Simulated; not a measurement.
# C₂H₄F₂: a ladder of functionals and wavefunction methods

Aim: compute C₂H₄F₂ with functionals from several rungs and with coupled cluster. The yardstick is the atomisation energy at the CCSD(T) limit.

Method: functionals in def2-TZVPP, the program's frozen cores in correlated methods; program: unnamed code, Gaussian basis.

Levels to be run: LDA (SPW92), PBE-D4, revPBE-D4, BLYP-D4, r2SCAN-D4, B97M-V, PBE0-D4, B3LYP-D4, r2SCANh-D4, r2SCAN0-D4, HSE06-D4, BHLYP-D4, CAM-B3LYP-D4, LC-ωPBE, ωB97X-V, ωB97M-V, B2PLYP, PBE-QIDH; CCSD(T)/def2-SVP; CCSD(T)/def2-TZVPP; CCSD(T)/def2-QZVPP; extrapolation to the limit; RPA on PBE.

**What was measured.**

CRC Handbook of Chemistry and Physics reports, for the gas of C2H4F2 at 298.15 K: enthalpy of formation -497 kJ/mol.

The results are compared with them further down.

## 1. The geometry

The geometry comes from an earlier relaxation with PBE0-D4 in a triple-zeta def2 set; it is a stationary point, not always the lowest conformer.

SMILES `CC(F)F`, 8 atoms, charge 0, spin multiplicity 1.

Atoms are counted from 1 here; the program's logs count them from 0.

Bond lengths: C1–C2 1.497 Å, C1–H5 1.091 Å, C1–H6 1.091 Å, C1–H7 1.091 Å, C2–F3 1.361 Å, C2–F4 1.361 Å, C2–H8 1.095 Å. Angles: C2–C1–H5 109.4°, C2–C1–H6 109.9°, C2–C1–H7 109.9°, H5–C1–H6 109.3°, H5–C1–H7 109.3°, H6–C1–H7 109.1°, C1–C2–F3 110.3°, C1–C2–F4 110.3°, C1–C2–H8 114.0°, F3–C2–F4 107.0°, F3–C2–H8 107.5°, F4–C2–H8 107.5°.

## 2. LDA

This LDA is Slater exchange with PW92 correlation.

File in.yaml:

```yaml
crystal:
  periodic: [false, false, false]
  atoms:
    - {symbol: C, position_ang: [0.003323, 0.777632, 0.023346]}
    - {symbol: C, position_ang: [-0.052017, -0.718202, -0.008238]}
    - {symbol: F, position_ang: [0.925473, -1.243449, 0.779120]}
    - {symbol: F, position_ang: [0.168244, -1.172106, -1.271873]}
    - {symbol: H, position_ang: [0.981400, 1.111911, -0.325444]}
    - {symbol: H, position_ang: [-0.157185, 1.132809, 1.041837]}
    - {symbol: H, position_ang: [-0.771006, 1.190629, -0.624024]}
    - {symbol: H, position_ang: [-1.006132, -1.136422, 0.329475]}
basis:
  gaussian: {orbitals: def2-TZVPP}
hamiltonian: {xc: lda}
output: {orbitals: {seedname: orbitals}}
```

Launch:

```bash
> dft run in.yaml --threads 2 --pin off --events-out ev --progress --plain --max-ram 32768MiB --backend cpu
```

Standard output:

```text
Functional definition: SPW92
  name "SPW92"
  cite "Dirac, Proc. Camb. Phil. Soc. 26, 376 (1930) doi:10.1017/S0305004100016108"
  cite "Slater, Phys. Rev. 81, 385 (1951) doi:10.1103/PhysRev.81.385"
  cite "Perdew & Wang, Phys. Rev. B 45, 13244 (1992) doi:10.1103/PhysRevB.45.13244"
  exchange = slater_x
  correlation = pw_c
908 factors; their error is unknown
mean field evaluation 1: about -7514.1303 eV, gradient 6.1e1 eV
mean field evaluation 2: about -7506.9434 eV, gradient 7.7e1 eV
mean field evaluation 4: about -7521.8614 eV, gradient 3.1e0 eV
mean field evaluation 8: about -7521.8695 eV, gradient 3.0e-2 eV
mean field evaluation 16: about -7521.8458 eV, gradient 2.6e-4 eV
mean field -7521.84582792 eV, -276.4227356857 hartree, gradient 3.0e-5 eV, S^2 0.000000; 0 other end points of the search recorded, 0 dependent functions left out
reference -7521.84585599 eV, -276.4227367175 hartree; 17, 17 occupied and 163, 163 virtual orbitals, 908 factors
Total energy: -7521.84585599 eV, -276.4227367175 hartree
```

It took 2.4 s on 2 threads, shared host.

Atomisation energy: 859.2 kcal/mol (free atoms -7484.586 eV, run apart). HOMO -8.01 eV, LUMO 0.60 eV.

## 3. PBE-D4 (GGA)

in.yaml, as its differences from that of step 2:

```diff
@@ -13,3 +13,3 @@
   gaussian: {orbitals: def2-TZVPP}
-hamiltonian: {xc: lda}
-output: {orbitals: {seedname: orbitals}}
+hamiltonian: {xc: pbe, dispersion: d4}
+output: {forces: true, orbitals: {seedname: orbitals}}
```

Same command.

Standard output, shortened:

```text
Functional definition: PBE
  name "PBE"
  cite "Perdew, Burke & Ernzerhof, Phys. Rev. Lett. 77, 3865 (1996) doi:10.1103/PhysRevLett.77.3865"
  parent pbe
[...]
908 factors; their error is unknown
[...]
mean field -7568.42474517 eV, -278.1344793224 hartree, gradient 1.2e-5 eV, S^2 0.000000; 0 other end points of the search recorded, 0 dependent functions left out
[...]
reference -7568.42477580 eV, -278.1344804482 hartree; 17, 17 occupied and 163, 163 virtual orbitals, 908 factors
Total energy: -7568.51688599 eV, -278.1378654350 hartree
Atom 0 at     0.003323     0.777632     0.023346 Å, force    -0.026710     0.081606     0.012616 eV/Å
Atom 1 at    -0.052017    -0.718202    -0.008238 Å, force    -0.371277     0.322442     0.148184 eV/Å
Atom 2 at     0.925473    -1.243449     0.779120 Å, force     0.565075    -0.311395     0.511633 eV/Å
Atom 3 at     0.168244    -1.172106    -1.271873 Å, force     0.090730    -0.266729    -0.773679 eV/Å
Atom 4 at     0.981400     1.111911    -0.325444 Å, force     0.192075     0.075735    -0.068262 eV/Å
Atom 5 at    -0.157185     1.132809     1.041837 Å, force    -0.035067     0.092334     0.196312 eV/Å
Atom 6 at    -0.771006     1.190629    -0.624024 Å, force    -0.151966     0.103424    -0.120401 eV/Å
Atom 7 at    -1.006132    -1.136422     0.329475 Å, force    -0.262859    -0.097416     0.093596 eV/Å
Dipole moment:    -0.268875     0.313325     0.110168 e Å
```

Run time: 3.5 s. Hardware: 2 threads, shared host.

Atomisation energy: 758.8 kcal/mol (free atoms -7535.612 eV, run apart). HOMO -7.87 eV, LUMO 0.71 eV.

## 4. revPBE-D4 (GGA)

in.yaml, as its differences from that of step 3:

```diff
@@ -13,3 +13,3 @@
   gaussian: {orbitals: def2-TZVPP}
-hamiltonian: {xc: pbe, dispersion: d4}
-output: {forces: true, orbitals: {seedname: orbitals}}
+hamiltonian: {xc: {name: revPBE}, dispersion: d4}
+output: {orbitals: {seedname: orbitals}}
```

The command is unchanged.

Standard output:

```text
Functional definition: revPBE
  name "revPBE"
  cite "Zhang & Yang, Phys. Rev. Lett. 80, 890 (1998) doi:10.1103/PhysRevLett.80.890"
  cite "Perdew, Burke & Ernzerhof, Phys. Rev. Lett. 77, 3865 (1996) doi:10.1103/PhysRevLett.77.3865"
  parameter kappa = 1.245
  parameter beta = 0.06672455060314922
  exchange = pbe_x(kappa = kappa, mu = beta*pi^2/3)
  correlation = pbe_c(beta = beta)
908 factors; their error is unknown
mean field evaluation 1: about -7567.2363 eV, gradient 5.7e1 eV
mean field evaluation 2: about -7561.5560 eV, gradient 7.1e1 eV
mean field evaluation 4: about -7574.0003 eV, gradient 1.2e0 eV
mean field evaluation 8: about -7573.9982 eV, gradient 3.4e-2 eV
mean field evaluation 16: about -7573.9732 eV, gradient 4.0e-4 eV
mean field -7573.97315236 eV, -278.3383795257 hartree, gradient 4.3e-5 eV, S^2 0.000000; 0 other end points of the search recorded, 0 dependent functions left out
reference -7573.97319089 eV, -278.3383809416 hartree; 17, 17 occupied and 163, 163 virtual orbitals, 908 factors
Total energy: -7574.33726793 eV, -278.3517605262 hartree
```

Run time: 3.2 s. Hardware: 2 threads, shared host.

With the free atoms at this level, -7542.381 eV in sum, the atomisation energy is 736.9 kcal/mol. HOMO -7.81 eV, LUMO 0.76 eV.

## 5. BLYP-D4 (GGA)

in.yaml, as its differences from that of step 4:

```diff
@@ -13,3 +13,3 @@
   gaussian: {orbitals: def2-TZVPP}
-hamiltonian: {xc: {name: revPBE}, dispersion: d4}
+hamiltonian: {xc: {name: BLYP}, dispersion: d4}
 output: {orbitals: {seedname: orbitals}}
```

Same command.

Standard output:

```text
Functional definition: BLYP
  name "BLYP"
  cite "Becke, Phys. Rev. A 38, 3098 (1988) doi:10.1103/PhysRevA.38.3098"
  cite "Lee, Yang & Parr, Phys. Rev. B 37, 785 (1988) doi:10.1103/PhysRevB.37.785"
  parameter beta = 0.0042
  parameter a = 0.04918
  parameter b = 0.132
  parameter c = 0.2533
  parameter d = 0.349
  exchange = b88_x(beta = beta)
  correlation = lyp_c(a = a, b = b, c = c, d = d)
908 factors; their error is unknown
mean field evaluation 1: about -7567.0386 eV, gradient 6.3e1 eV
mean field evaluation 2: about -7559.1756 eV, gradient 8.1e1 eV
mean field evaluation 4: about -7574.9725 eV, gradient 3.1e0 eV
mean field evaluation 8: about -7574.9837 eV, gradient 7.5e-2 eV
mean field evaluation 16: about -7574.9569 eV, gradient 2.1e-4 eV
mean field -7574.95690877 eV, -278.3745319070 hartree, gradient 1.6e-5 eV, S^2 0.000000; 0 other end points of the search recorded, 0 dependent functions left out
reference -7574.95719329 eV, -278.3745423629 hartree; 17, 17 occupied and 163, 163 virtual orbitals, 908 factors
Total energy: -7575.17193614 eV, -278.3824340172 hartree
```

It took 2.3 s on 2 threads, shared host.

Atomisation energy: 738.8 kcal/mol (free atoms -7543.134 eV, run apart). HOMO -7.85 eV, LUMO 0.63 eV.

## 6. r2SCAN-D4 (meta-GGA)

in.yaml, as its differences from that of step 5:

```diff
@@ -13,3 +13,3 @@
   gaussian: {orbitals: def2-TZVPP}
-hamiltonian: {xc: {name: BLYP}, dispersion: d4}
-output: {orbitals: {seedname: orbitals}}
+hamiltonian: {xc: r2scan, dispersion: d4}
+output: {forces: true, orbitals: {seedname: orbitals}}
```

Launched as before.

Standard output, shortened:

```text
Functional definition: r2SCAN
  name "r2SCAN"
  cite "Furness, Kaplan, Ning, Perdew & Sun, J. Phys. Chem. Lett. 11, 8208 (2020) doi:10.1021/acs.jpclett.0c02405"
  cite "Furness, Kaplan, Ning, Perdew & Sun, J. Phys. Chem. Lett. 11, 9248 (2020) doi:10.1021/acs.jpclett.0c03077"
  parent r2scan
[...]
908 factors; their error is unknown
[...]
mean field -7572.96403432 eV, -278.3012951219 hartree, gradient 2.7e-5 eV, S^2 0.000000; 0 other end points of the search recorded, 0 dependent functions left out
[...]
reference -7572.96404282 eV, -278.3012954342 hartree; 17, 17 occupied and 163, 163 virtual orbitals, 908 factors
Total energy: -7572.98628907 eV, -278.3021129687 hartree
Atom 0 at     0.003323     0.777632     0.023346 Å, force     0.010906     0.114806    -0.000131 eV/Å
Atom 1 at    -0.052017    -0.718202    -0.008238 Å, force    -0.352946     0.187310     0.136711 eV/Å
Atom 2 at     0.925473    -1.243449     0.779120 Å, force     0.277899    -0.137654     0.206907 eV/Å
Atom 3 at     0.168244    -1.172106    -1.271873 Å, force     0.074133    -0.118479    -0.345593 eV/Å
Atom 4 at     0.981400     1.111911    -0.325444 Å, force    -0.016443    -0.013913     0.005447 eV/Å
Atom 5 at    -0.157185     1.132809     1.041837 Å, force     0.004665    -0.007256    -0.021027 eV/Å
Atom 6 at    -0.771006     1.190629    -0.624024 Å, force     0.016892    -0.008337     0.012753 eV/Å
Atom 7 at    -1.006132    -1.136422     0.329475 Å, force    -0.015106    -0.016477     0.004934 eV/Å
Dipole moment:    -0.280762     0.327110     0.115036 e Å
```

It took 5.5 s on 2 threads, shared host.

With the free atoms at this level, -7540.842 eV in sum, the atomisation energy is 741.3 kcal/mol. HOMO -8.26 eV, LUMO 1.63 eV.

## 7. B97M-V (meta-GGA)

in.yaml, as its differences from that of step 6:

```diff
@@ -13,3 +13,3 @@
   gaussian: {orbitals: def2-TZVPP}
-hamiltonian: {xc: r2scan, dispersion: d4}
-output: {forces: true, orbitals: {seedname: orbitals}}
+hamiltonian: {xc: {name: B97M-V}}
+output: {orbitals: {seedname: orbitals}}
```

Launched as before.

Standard output, shortened:

```text
Functional definition: B97M-V
  name "B97M-V"
  cite "Mardirossian & Head-Gordon, J. Chem. Phys. 142, 074111 (2015) doi:10.1063/1.4907719"
  cite "Becke, J. Chem. Phys. 107, 8554 (1997) doi:10.1063/1.475007"
  cite "Vydrov & Van Voorhis, J. Chem. Phys. 133, 244103 (2010) doi:10.1063/1.3521275"
  # Of w^i u^j: cxij and so on, Table III.
[...]
  gx(w, u) = cx00 + cx01*u + cx02*u^2 + (cx10 + cx11*u)*w
  gss(w, u) = css00 + css02*u^2 + css10*w + (css32*w^3 + css42*w^4)*u^2
  gos(w, u) = cos00 + cos01*u + cos03*u^3 + cos10*w + cos32*w^3*u^2
[...]
      + integral(e_c_pw_mod_opposite_spin*gos(b97_w_opposite, b97_u_opposite)) + vv10(b, c)
908 factors; their error is unknown
[...]
mean field -7574.55609659 eV, -278.3598023312 hartree, gradient 3.8e-5 eV, S^2 0.000000; 0 other end points of the search recorded, 0 dependent functions left out
reference -7574.55613975 eV, -278.3598039171 hartree; 17, 17 occupied and 163, 163 virtual orbitals, 908 factors
Total energy: -7574.55613975 eV, -278.3598039171 hartree
```

Run time: 8.5 s. Hardware: 2 threads, shared host.

Atomisation energy: 738.6 kcal/mol (free atoms -7542.529 eV, run apart). HOMO -8.44 eV, LUMO 0.90 eV.

## 8. PBE0-D4 (hybrid)

in.yaml, as its differences from that of step 7:

```diff
@@ -13,3 +13,3 @@
   gaussian: {orbitals: def2-TZVPP}
-hamiltonian: {xc: {name: B97M-V}}
+hamiltonian: {xc: pbe0, dispersion: d4}
 output: {orbitals: {seedname: orbitals}}
```

Its log isn't repeated here (it stands with the study of this molecule's fields); it ends on a total energy of -7568.810160 eV.

With the free atoms at this level, -7536.662 eV in sum, the atomisation energy is 741.3 kcal/mol. HOMO -9.65 eV, LUMO 1.50 eV.

## 9. B3LYP-D4 (hybrid)

B3LYP here takes the VWN-RPA correlation.

in.yaml, as its differences from that of step 8:

```diff
@@ -13,3 +13,3 @@
   gaussian: {orbitals: def2-TZVPP}
-hamiltonian: {xc: pbe0, dispersion: d4}
-output: {orbitals: {seedname: orbitals}}
+hamiltonian: {xc: {name: B3LYP}, dispersion: d4}
+output: {forces: true, orbitals: {seedname: orbitals}}
```

Launched as before.

Standard output, shortened:

```text
Functional definition: B3LYP
  name "B3LYP"
  cite "Stephens, Devlin, Chabalowski & Frisch, J. Phys. Chem. 98, 11623 (1994) doi:10.1021/j100096a001"
  cite "Becke, Phys. Rev. A 38, 3098 (1988) doi:10.1103/PhysRevA.38.3098"
  cite "Lee, Yang & Parr, Phys. Rev. B 37, 785 (1988) doi:10.1103/PhysRevB.37.785"
  cite "Vosko, Wilk & Nusair, Can. J. Phys. 58, 1200 (1980) doi:10.1139/p80-159"
[...]
908 factors; their error is unknown
[...]
mean field -7576.66828492 eV, -278.4374238205 hartree, gradient 1.2e-5 eV, S^2 0.000000; 0 other end points of the search recorded, 0 dependent functions left out
[...]
reference -7576.66849079 eV, -278.4374313863 hartree; 17, 17 occupied and 163, 163 virtual orbitals, 908 factors
Total energy: -7576.81567522 eV, -278.4428403144 hartree
Atom 0 at     0.003323     0.777632     0.023346 Å, force    -0.002586     0.208951     0.008111 eV/Å
Atom 1 at    -0.052017    -0.718202    -0.008238 Å, force    -0.411587     0.096741     0.155216 eV/Å
Atom 2 at     0.925473    -1.243449     0.779120 Å, force     0.299219    -0.173406     0.257978 eV/Å
Atom 3 at     0.168244    -1.172106    -1.271873 Å, force     0.056367    -0.150548    -0.400336 eV/Å
Atom 4 at     0.981400     1.111911    -0.325444 Å, force    -0.048644    -0.002523     0.017720 eV/Å
Atom 5 at    -0.157185     1.132809     1.041837 Å, force     0.007298    -0.001715    -0.049924 eV/Å
Atom 6 at    -0.771006     1.190629    -0.624024 Å, force     0.037763    -0.004502     0.033317 eV/Å
Atom 7 at    -1.006132    -1.136422     0.329475 Å, force     0.062169     0.027002    -0.022082 eV/Å
Dipole moment:    -0.292344     0.332163     0.119488 e Å
```

Run time: 3.5 s. Hardware: 2 threads, shared host.

With the free atoms at this level, -7544.843 eV in sum, the atomisation energy is 737.3 kcal/mol. HOMO -9.44 eV, LUMO 1.11 eV.

## 10. r2SCANh-D4 (hybrid)

in.yaml, as its differences from that of step 9:

```diff
@@ -13,3 +13,3 @@
   gaussian: {orbitals: def2-TZVPP}
-hamiltonian: {xc: {name: B3LYP}, dispersion: d4}
-output: {forces: true, orbitals: {seedname: orbitals}}
+hamiltonian: {xc: {name: r2SCANh}, dispersion: d4}
+output: {orbitals: {seedname: orbitals}}
```

Same command.

Standard output, shortened:

```text
Functional definition: r2SCANh
  name "r2SCANh"
  cite "Bursch, Neugebauer, Ehlert & Grimme, J. Chem. Phys. 156, 134105 (2022) doi:10.1063/5.0086040"
  cite "Furness, Kaplan, Ning, Perdew & Sun, J. Phys. Chem. Lett. 11, 8208 (2020) doi:10.1021/acs.jpclett.0c02405"
  cite "Furness, Kaplan, Ning, Perdew & Sun, J. Phys. Chem. Lett. 11, 9248 (2020) doi:10.1021/acs.jpclett.0c03077"
  parent r2scan
[...]
908 factors; their error is unknown
[...]
mean field -7572.58612713 eV, -278.2874072888 hartree, gradient 5.5e-5 eV, S^2 0.000000; 0 other end points of the search recorded, 0 dependent functions left out
reference -7572.58613491 eV, -278.2874075748 hartree; 17, 17 occupied and 163, 163 virtual orbitals, 908 factors
Total energy: -7572.60904437 eV, -278.2882494820 hartree
```

Run time: 4.3 s. Hardware: 2 threads, shared host.

Atomisation energy: 735.5 kcal/mol (free atoms -7540.714 eV, run apart). HOMO -8.93 eV, LUMO 1.85 eV.

## 11. r2SCAN0-D4 (hybrid)

in.yaml, as its differences from that of step 10:

```diff
@@ -13,3 +13,3 @@
   gaussian: {orbitals: def2-TZVPP}
-hamiltonian: {xc: {name: r2SCANh}, dispersion: d4}
+hamiltonian: {xc: {name: r2SCAN0}, dispersion: d4}
 output: {orbitals: {seedname: orbitals}}
```

Launched as before.

Standard output, shortened:

```text
Functional definition: r2SCAN0
  name "r2SCAN0"
  cite "Bursch, Neugebauer, Ehlert & Grimme, J. Chem. Phys. 156, 134105 (2022) doi:10.1063/5.0086040"
  cite "Furness, Kaplan, Ning, Perdew & Sun, J. Phys. Chem. Lett. 11, 8208 (2020) doi:10.1021/acs.jpclett.0c02405"
  cite "Furness, Kaplan, Ning, Perdew & Sun, J. Phys. Chem. Lett. 11, 9248 (2020) doi:10.1021/acs.jpclett.0c03077"
  parent r2scan
[...]
908 factors; their error is unknown
[...]
mean field -7572.04622452 eV, -278.2675662339 hartree, gradient 7.3e-5 eV, S^2 0.000000; 0 other end points of the search recorded, 0 dependent functions left out
reference -7572.04623124 eV, -278.2675664807 hartree; 17, 17 occupied and 163, 163 virtual orbitals, 908 factors
Total energy: -7572.07133953 eV, -278.2684891934 hartree
```

Wall time 4.7 s (2 threads, shared host).

With the free atoms at this level, -7540.533 eV in sum, the atomisation energy is 727.3 kcal/mol. HOMO -9.92 eV, LUMO 2.15 eV.

## 12. HSE06-D4 (hybrid)

HSE06 is the plane-wave form, built on full-range PBE exchange.

in.yaml, as its differences from that of step 11:

```diff
@@ -13,3 +13,3 @@
   gaussian: {orbitals: def2-TZVPP}
-hamiltonian: {xc: {name: r2SCAN0}, dispersion: d4}
+hamiltonian: {xc: hse06, dispersion: d4}
 output: {orbitals: {seedname: orbitals}}
```

Launched as before.

Standard output, shortened:

```text
Functional definition: HSE06
  name "HSE06"
  cite "Heyd, Scuseria & Ernzerhof, J. Chem. Phys. 118, 8207 (2003) doi:10.1063/1.1564060"
  cite "Krukau, Vydrov, Izmaylov & Scuseria, J. Chem. Phys. 125, 224106 (2006) doi:10.1063/1.2404663"
  cite "Heyd & Scuseria, J. Chem. Phys. 120, 7274 (2004) doi:10.1063/1.1668634"
  cite "Ernzerhof & Perdew, J. Chem. Phys. 109, 3313 (1998) doi:10.1063/1.476928"
  cite "Perdew, Burke & Ernzerhof, Phys. Rev. Lett. 77, 3865 (1996) doi:10.1103/PhysRevLett.77.3865"
  parent pbe
[...]
  # The whole range is PBE's own exchange, as in plane waves. The composition of these papers is wPBEh.
[...]
908 factors; their error is unknown
84 factors; integrals over basis functions are off by at most 4.2e-7 eV
[...]
mean field -7568.38875845 eV, -278.1331568350 hartree, gradient 1.6e-5 eV, S^2 0.000000; 0 other end points of the search recorded, 0 dependent functions left out
reference -7568.38878779 eV, -278.1331579130 hartree; 17, 17 occupied and 163, 163 virtual orbitals, 908 factors
Total energy: -7568.45737935 eV, -278.1356786066 hartree
```

Wall time 2.8 s (2 threads, shared host).

Atomisation energy: 742.0 kcal/mol (free atoms -7536.281 eV, run apart). HOMO -9.24 eV, LUMO 1.13 eV.

## 13. BHLYP-D4 (hybrid)

in.yaml, as its differences from that of step 12:

```diff
@@ -13,3 +13,3 @@
   gaussian: {orbitals: def2-TZVPP}
-hamiltonian: {xc: hse06, dispersion: d4}
+hamiltonian: {xc: {name: BHLYP}, dispersion: d4}
 output: {orbitals: {seedname: orbitals}}
```

The command is unchanged.

Standard output:

```text
Functional definition: BHLYP
  name "BHLYP"
  cite "Becke, J. Chem. Phys. 98, 1372 (1993) doi:10.1063/1.464304"
  cite "Becke, Phys. Rev. A 38, 3098 (1988) doi:10.1103/PhysRevA.38.3098"
  cite "Lee, Yang & Parr, Phys. Rev. B 37, 785 (1988) doi:10.1103/PhysRevB.37.785"
  parameter a = 0.5
  exchange = (1 - a)*b88_x + a*exact_x
  correlation = lyp_c
1028 factors; their error is unknown
mean field evaluation 1: about -7569.8889 eV, gradient 4.2e1 eV
mean field evaluation 2: about -7571.0790 eV, gradient 3.5e1 eV
mean field evaluation 4: about -7573.1430 eV, gradient 1.7e0 eV
mean field evaluation 8: about -7573.1456 eV, gradient 3.0e-2 eV
mean field evaluation 16: about -7573.1897 eV, gradient 1.9e-5 eV
mean field -7573.18971548 eV, -278.3095887516 hartree, gradient 1.9e-5 eV, S^2 0.000000; 0 other end points of the search recorded, 0 dependent functions left out
reference -7573.18985182 eV, -278.3095937619 hartree; 17, 17 occupied and 163, 163 virtual orbitals, 1028 factors
Total energy: -7573.28470364 eV, -278.3130795022 hartree
```

Wall time 3 s (2 threads, shared host); peak memory 0.38 GiB.

With the free atoms at this level, -7542.425 eV in sum, the atomisation energy is 711.6 kcal/mol. HOMO -11.41 eV, LUMO 2.03 eV.

## 14. CAM-B3LYP-D4 (range-separated)

in.yaml, as its differences from that of step 13:

```diff
@@ -13,3 +13,3 @@
   gaussian: {orbitals: def2-TZVPP}
-hamiltonian: {xc: {name: BHLYP}, dispersion: d4}
+hamiltonian: {xc: {name: CAM-B3LYP}, dispersion: d4}
 output: {orbitals: {seedname: orbitals}}
```

Launched as before.

Standard output, shortened:

```text
Functional definition: CAM-B3LYP
  name "CAM-B3LYP"
  cite "Yanai, Tew & Handy, Chem. Phys. Lett. 393, 51 (2004) doi:10.1016/j.cplett.2004.06.011"
  cite "Iikura, Tsuneda, Yanai & Hirao, J. Chem. Phys. 115, 3540 (2001) doi:10.1063/1.1383587"
  cite "Becke, Phys. Rev. A 38, 3098 (1988) doi:10.1103/PhysRevA.38.3098"
  cite "Lee, Yang & Parr, Phys. Rev. B 37, 785 (1988) doi:10.1103/PhysRevB.37.785"
  cite "Vosko, Wilk & Nusair, Can. J. Phys. 58, 1200 (1980) doi:10.1139/p80-159"
[...]
  # Exact exchange under (alpha + beta erf(omega r))/r, Becke's under what is left of 1/r.
[...]
908 factors; their error is unknown
216 factors; integrals over basis functions are off by at most 8.3e-6 eV
[...]
mean field -7574.17470659 eV, -278.3457865073 hartree, gradient 7.8e-5 eV, S^2 0.000000; 0 other end points of the search recorded, 0 dependent functions left out
reference -7574.17480691 eV, -278.3457901940 hartree; 17, 17 occupied and 163, 163 virtual orbitals, 908 factors
Total energy: -7574.24841758 eV, -278.3484953360 hartree
```

Wall time 3.5 s (2 threads, shared host); peak memory 0.38 GiB.

With the free atoms at this level, -7541.989 eV in sum, the atomisation energy is 743.9 kcal/mol. HOMO -11.20 eV, LUMO 2.21 eV.

(Part 1 of 2 ends here.)
